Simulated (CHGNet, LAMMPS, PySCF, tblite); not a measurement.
**Rock-salt LiF, lattice parameter a**

Reference value: 3.972 Å (measured, static lattice: zero-point anharmonic expansion removed, our sources range from 3.964 to 3.974; as tabulated in Mejia-Rodriguez and Trickey (2018), arXiv:1807.09216).

```json
[
 {"level (code)": "ionic model joung2008 (rigid ions, set for SPC/E water, LAMMPS)", "value (Å)": "4.286", "error (%)": "+7.91"},
 {"level (code)": "GFN1-xTB (tblite)", "value (Å)": "4.146", "error (%)": "+4.38"},
 {"level (code)": "CHGNet-r²SCAN", "value (Å)": "3.977", "error (%)": "+0.13"},
 {"level (code)": "PBE (PySCF)", "value (Å)": "4.066 ± 0.02", "error (%)": "+2.37"},
 {"level (code)": "PBE0 (PySCF)", "value (Å)": "4.009 ± 0.02", "error (%)": "+0.93"},
 {"level (code)": "MP2 (PySCF)", "value (Å)": "4.033 ± 0.02", "error (%)": "+1.54"},
 {"level (code)": "CCSD (PySCF)", "value (Å)": "4.006 ± 0.02", "error (%)": "+0.86"}
]
```

Leaving aside ionic model joung2008 (such potentials are often fitted to it): Closest of the ranked levels: CHGNet-r²SCAN (+0.13 %). Among them GFN1-xTB (+4.38 %) misses by most. Within 2 %: CHGNet-r²SCAN, PBE0, MP2, CCSD.

A ± on a computed value is a rough bar: the spread of its extrapolation, a floor set from checks against published values, or a statistical error. MP2 and CCSD: the Li 1s shell, the only one that Li⁺ has, is left out of the correlation; the bar doesn't cover this, so their errors aren't purely those of the methods. GFN1-xTB: the method was fitted mainly to molecules. GFN1-xTB: the gap of the solid is closed in this run. GFN1-xTB: the run uses a supercell at the zone centre in place of a k mesh.

Empirical potentials (ionic model joung2008) are fitted to chosen data: where that held the value shown, agreement is built in, and what lay outside the fit can be far off. Machine-learned potentials (CHGNet-r²SCAN) are trained on DFT data: a solid inside that data is no test of them.

Differences are worked out from the printed values.
